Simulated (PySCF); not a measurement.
**`N=C=O`: ΔSCF against reference XPS values**

What was measured (core binding energies): C 1s of C2 295.89 eV [1]; N 1s of N1 406.44 eV [1]; O 1s of O3 540.16 eV [1]. Sources and the comparison follow the method.

Compound: CHNO.
Numbering: `[NH:1]=[C:2]=[O:3]`

Computed with delta-SCF UKS SCAN, pcX-2 on the ionised atom, pcseg-1 elsewhere, spin-free X2C in PySCF 2.14.0. Each binding energy is the total energy of the core-ionised species, with the hole localised on one atom, minus that of the ground state; both are solved self-consistently, so orbital relaxation is included.

```json
{"atom": "C2", "environment": "isocyanate carbon", "level": "C 1s", "this calculation (eV)": "295.78", "reference (eV)": "295.89", "difference (eV)": "-0.11", "source": "[1]"}
{"atom": "C2", "environment": "isocyanate carbon", "level": "C 1s", "this calculation (eV)": "295.78", "reference (eV)": "295.94", "difference (eV)": "-0.16", "source": "[2]"}
{"atom": "C2", "environment": "isocyanate carbon", "level": "C 1s", "this calculation (eV)": "295.78", "reference (eV)": "297.30", "difference (eV)": "-1.52", "source": "[3]"}
{"atom": "N1", "environment": "isocyanate nitrogen", "level": "N 1s", "this calculation (eV)": "406.44", "reference (eV)": "406.40", "difference (eV)": "+0.04", "source": "[2]"}
{"atom": "N1", "environment": "isocyanate nitrogen", "level": "N 1s", "this calculation (eV)": "406.44", "reference (eV)": "406.44", "difference (eV)": "0.00", "source": "[1]"}
{"atom": "N1", "environment": "isocyanate nitrogen", "level": "N 1s", "this calculation (eV)": "406.44", "reference (eV)": "408.01", "difference (eV)": "-1.57", "source": "[3]"}
{"atom": "O3", "environment": "oxygen bonded to C", "level": "O 1s", "this calculation (eV)": "540.13", "reference (eV)": "540.14", "difference (eV)": "-0.01", "source": "[2]"}
{"atom": "O3", "environment": "oxygen bonded to C", "level": "O 1s", "this calculation (eV)": "540.13", "reference (eV)": "540.16", "difference (eV)": "-0.03", "source": "[1]"}
{"atom": "O3", "environment": "oxygen bonded to C", "level": "O 1s", "this calculation (eV)": "540.13", "reference (eV)": "542.06", "difference (eV)": "-1.93", "source": "[3]"}
```

[1] measured, gas; Reference energies for non-relativistic core ionization potentials, arXiv:2604.05920
[2] computed, CVS-FCI/ACVTZ, gas; Reference energies for non-relativistic core ionization potentials, arXiv:2604.05920 Note: vertical, non-relativistic; basis ACVTZ (aug-cc-pCVXZ family as the paper defines it).
[3] computed, CVS-FCI/ACVDZ, gas; Reference energies for non-relativistic core ionization potentials, arXiv:2604.05920 Note: vertical, non-relativistic; basis ACVDZ (aug-cc-pCVXZ family as the paper defines it).

Q: How well does this level of theory reproduce the measurements here?

A: Over the 3 different measured values (3 distinct lines) the mean signed difference is -0.05 eV, the mean unsigned one 0.05 eV and the largest 0.11 eV; the computed references in the table aren't counted. The calculation is vertical and has no vibrational structure, and measured positions depend on the energy calibration.

Isolated species at its PBE0-D3(BJ)/def2-SVP geometry, gas phase.

Time and hardware: the PySCF run behind this (4 atoms in its input) needed 7.9 s of wall time on one thread (processor not recorded).
